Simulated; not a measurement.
Q: BaS (rock salt, space group No. 225) is relaxed with DFT-LDA with PAW potentials. What lattice parameters of the conventional cell result?

A: a = 6.271 Å.

Q: Is it a metal or does it have a gap at this level?

A: A gap of 1.91 eV, indirect.

Measured, for comparison: gap (eV) 3.88 [optical gap; below room temperature; 113 K; as given in M J Lucero, T M Henderson, G E Scuseria, Journal of Physics Condensed Matter (2012), arXiv:1111.4515] against 1.91 (no spin–orbit coupling); a (Å) 6.389 [room temperature; as given in M J Lucero, T M Henderson, G E Scuseria, Journal of Physics Condensed Matter (2012), arXiv:1111.4515] against 6.271. The calculation is for a static lattice.

Space group Fm-3m (rock salt). Symmetry was held in the LDA relaxation; phonons on a q-mesh show no instability. Spin–orbit coupling is left out wherever it is not named.

Potentials: the later of the program's two PAW sets.
